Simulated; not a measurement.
**CH₄+ (doublet): trial inputs and their diagnosis at distance C1–H4 = 1.001 Å**

2 inputs are run for CH₄+ (doublet) as typed; the log has to tell whether the result can be used and what must change.

Computed with an electronic-structure code, Gaussian basis. Level: the settings change from run to run.

19 further runs of the same task are left out: 16 that didn't finish, 3 set aside as unsound or not needed. Runs told in other sessions of the task aren't counted.

## (1) What is computed

The geometry derives from a PBE0/def2-TZVP stationary point (not a proven minimum). One bond is set to the value named and the two fragments are kept rigid.

5 atoms, charge 1, spin multiplicity 2.

Atoms are counted from 1 here; the program's logs count them from 0.

Bond lengths: C1–H2 1.120 Å, C1–H3 1.120 Å, C1–H4 1.001 Å, C1–H5 1.120 Å. Angles: H2–C1–H3 96.2°, H2–C1–H4 96.2°, H2–C1–H5 141.6°, H3–C1–H4 141.6°, H3–C1–H5 96.2°, H4–C1–H5 96.2°.

## (2) Try 1

The input, in.yaml:

```yaml
crystal:
  periodic: [false, false, false]
  atoms:
    - {symbol: C, position_ang: [-0.002422, 0.004990, -0.005035]}
    - {symbol: H, position_ang: [0.362228, 0.754982, 0.742945]}
    - {symbol: H, position_ang: [-0.376621, -0.740054, 0.743173]}
    - {symbol: H, position_ang: [-0.326089, 0.671787, -0.677808]}
    - {symbol: H, position_ang: [0.369348, -0.746182, -0.748311]}
basis:
  gaussian: {orbitals: 6-31G, point_charges: [{charge: -0.50, position_ang: [3.686, -0.439, 0.700]}]}
total_charge: 1
magnetization: {spin_polarized: false, initial_magnetization: 1}
correlation: {method: fic_mrcisd_q, electrons: outside_noble_gas, active_space: {window: {electrons: 13, orbitals: 14}}}
```

Started as:

```bash
$ dft run in.yaml --threads 1 --pin off --events-out ev --progress --plain --max-ram 2393MiB
```

The log of the run:

```text
Functional definition: HF
  name "HF"
  cite "Fock, Z. Phys. 61, 126 (1930) doi:10.1007/BF01340294"
  parent pbe
  exchange = exact_x
  correlation = 0
255 factors; integrals over basis functions are off by at most 2.4e-4 eV
mean field evaluation 1: about -1081.9528 eV, gradient 2.0e1 eV
mean field evaluation 2: about -1081.9506 eV, gradient 2.0e1 eV
mean field evaluation 4: about -1082.8776 eV, gradient 7.8e-1 eV
mean field evaluation 8: about -1082.8790 eV, gradient 2.3e-6 eV
mean field -1082.87902435 eV, -39.7950701432 hartree, gradient 4.5e-6 eV, S^2 0.750000; 0 other end points of the search recorded, 0 dependent functions left out
reference -1082.87902435 eV, -39.7950701432 hartree; 5, 4 occupied and 12, 13 virtual orbitals, 255 factors
Error: 13 electrons in 14 orbitals form no window around the highest filled level of the reference
```

Wall time 0.09 s (1 thread of Arm Neoverse V1, shared host).

Diagnosis: The run stopped with an error. The active window can't be built from these electrons and orbitals. Fix: choose counts that fit the spin, the electrons and the basis.

## (3) Try 2

The input, in.yaml:

```yaml
crystal:
  periodic: [false, false, false]
  atoms:
    - {symbol: C, position_ang: [-0.002422, 0.004990, -0.005035]}
    - {symbol: H, position_ang: [0.362228, 0.754982, 0.742945]}
    - {symbol: H, position_ang: [-0.376621, -0.740054, 0.743173]}
    - {symbol: H, position_ang: [-0.326089, 0.671787, -0.677808]}
    - {symbol: H, position_ang: [0.369348, -0.746182, -0.748311]}
basis:
  gaussian: {orbitals: "6-31G*"}
total_charge: 1
magnetization: {spin_polarized: true, initial_magnetization: 1}
hamiltonian: {xc: {name: PBE0}}
correlation: {method: ccsdt, electrons: all}
symmetry: c1
```

Same command.

The log of the run:

```text
Error: YAML parse error: error: line 15 column 1: unknown field `symmetry`, expected one of crystal, accuracy, basis, kpoints, hamiltonian, magnetization, projection, total_charge, correlation, batch, efield, external_charges, scf, relax, neb, saddle, md, ramp, phonons, dielectric, real_time, elastic, magnetic_configurations, gw, evaluate, workflow, output, checkpoint, execution
  --> <input>:15:1
   |
13 | hamiltonian: {xc: {name: PBE0}}
14 | correlation: {method: ccsdt, electrons: all}
15 | symmetry: c1
   | ^ unknown field `symmetry`, expected one of crystal, accuracy, basis, kpoints, hamiltonian, magnetization, projection, total_charge, correlation, batch, efield, external_charges, scf, relax, neb, saddle, md, ramp, phonons, dielectric, real_time, elastic, magnetic_configurations, gw, evaluate, workflow, output, checkpoint, execution
```

Run time: 0.03 s. Hardware: 1 thread of Arm Neoverse V1, shared host.

Diagnosis: The run was refused. The input holds a key that the program doesn't read here. To mend it, remove it or spell it as the reference does.

## (4) How the runs ended

```tsv
try	level	ended	cause	time
1	MRCISD+Q(13,14)/6-31G	stopped by an error	the active window can't be built from these electrons and orbitals	0.09 s
2	CCSDT/6-31G*	refused	the input holds a key that the program doesn't read here	0.03 s
```

1 stopped by an error, 1 refused.
